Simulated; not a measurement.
# SiPNH (doublet): inputs that go wrong at a displaced geometry (v2)

2 inputs are run for SiPNH (doublet) as typed; the log has to tell whether the result can be used and what must change.

Computed with an electronic-structure code, Gaussian basis. Level: the settings change from run to run.

27 further runs of the same task are left out: 2 for a known fault of the program, 11 that didn't finish, 14 set aside as unsound or not needed. Runs told in other sessions of the task aren't counted.

## 1. The system

The geometry is a PBE0/def2-TZVP stationary point (not a proven minimum) with its atoms shifted at random (size 0.100 Å).

4 atoms, charge 0, spin multiplicity 2.

Atoms are counted from 1 here; the program's logs count them from 0.

Bond lengths: P1–N2 1.635 Å, P1–H4 1.363 Å, N2–Si3 1.593 Å. Angles: N2–P1–H4 99.6°, P1–N2–Si3 167.7°.

## 2. Attempt 1

in.yaml reads:

```yaml
crystal:
  periodic: [false, false, false]
  atoms:
    - {symbol: P, position_ang: [0.064708, -0.079036, 1.516991]}
    - {symbol: N, position_ang: [-0.100166, 0.085012, -0.101231]}
    - {symbol: Si, position_ang: [-0.023546, 0.000456, -1.690012]}
    - {symbol: H, position_ang: [0.059563, 1.234711, 1.880911]}
basis:
  gaussian: {orbitals: STO-3G}
magnetization: {spin_polarized: false, initial_magnetization: 1}
correlation: {method: fic_mrcisd_q, electrons: outside_noble_gas, active_space: {window: {electrons: 3, orbitals: 2}, states: [{multiplicity: 2, weights: [1, 1, 1, 1]}]}}
accuracy: high
scf: {lower_state_search: off}
```

Launch:

```console
> dft run in.yaml --threads 1 --pin off --events-out ev --progress --plain --max-ram 2393MiB
```

Log:

```text
Functional definition: HF
  name "HF"
  cite "Fock, Z. Phys. 61, 126 (1930) doi:10.1007/BF01340294"
  parent pbe
  exchange = exact_x
  correlation = 0
these checks for a lower state are left out or cut short: stability, starts, cluster_reference, orbital_swaps, neighbouring_geometries, increment
425 factors; integrals over basis functions are off by at most 9.2e-9 eV
mean field evaluation 1: about -18413.9387 eV, gradient 2.2e1 eV
mean field evaluation 2: about -18413.9941 eV, gradient 2.2e1 eV
mean field evaluation 4: about -18415.7902 eV, gradient 1.2e0 eV
mean field evaluation 8: about -18415.8350 eV, gradient 6.7e-4 eV
mean field -18415.83338567 eV, -676.7693942233 hartree, gradient 4.2e-8 eV, S^2 0.750000; 0 other end points of the search recorded, 0 dependent functions left out
reference -18415.83338567 eV, -676.7693942233 hartree; 19, 18 occupied and 5, 6 virtual orbitals, 425 factors
Error: 4 states are sought, and the space of determinants holds 2 states of this symmetry and spin
```

Wall time 0.18 s (1 thread of Arm Neoverse V1, shared host).

**Diagnosis.** The run stopped with an error. It says: «4 states are sought, and the space of determinants holds 2 states of this symmetry and spin». Cure: ask for fewer states or enlarge the space.

## 3. Attempt 2

in.yaml reads:

```yaml
crystal:
  periodic: [false, false, false]
  atoms:
    - {symbol: P, position_ang: [0.064708, -0.079036, 1.516991]}
    - {symbol: N, position_ang: [-0.100166, 0.085012, -0.101231]}
    - {symbol: Si, position_ang: [-0.023546, 0.000456, -1.690012]}
    - {symbol: H, position_ang: [0.059563, 1.234711, 1.880911]}
basis:
  gaussian: {orbitals: 6-31G}
magnetization: {spin_polarized: false, initial_magnetization: 1}
correlation: {method: ccsd(t), electrons: all, diis_vectors: 4}
output: {forces: true}
```

Same command.

Log:

```text
Error: YAML parse error: error: line 11 column 23: unknown variant `ccsd(t)`, expected one of mp2, rpa, ccsd, ccsd_t, bccd, bccd_t, ccsdt, ccsdt_q, ccsdt_q_b, ccsdtq, fci, sc_nevpt2, fic_nevpt4_sd, fic_mrcisd_q, fic_mrcisd_q_relaxed
  --> <input>:11:23
   |
 9 |   gaussian: {orbitals: 6-31G}
10 | magnetization: {spin_polarized: false, initial_magnetization: 1}
11 | correlation: {method: ccsd(t), electrons: all, diis_vectors: 4}
   |                       ^ unknown variant `ccsd(t)`, expected one of mp2, rpa, ccsd, ccsd_t, bccd, bccd_t, ccsdt, ccsdt_q, ccsdt_q_b, ccsdtq, fci, sc_nevpt2, fic_nevpt4_sd, fic_mrcisd_q, fic_mrcisd_q_relaxed
12 | output: {forces: true}
   |
```

Run time: 0.03 s. Hardware: 1 thread of Arm Neoverse V1, shared host.

Diagnosis: The run was refused. The method's name isn't one that the program knows. To mend it, name one from the list in the message.

## 4. How the runs ended

| attempt | level | ended | cause | time |
| --- | --- | --- | --- | --- |
| 1 | MRCISD+Q(3,2)/STO-3G | stopped by an error | 4 states are sought, and the space of determinants holds 2 states of this symmetry and spin | 0.18 s |
| 2 | 'ccsd(t)'/6-31G | refused | the method's name isn't one that the program knows | 0.03 s |

1 stopped by an error, 1 refused.
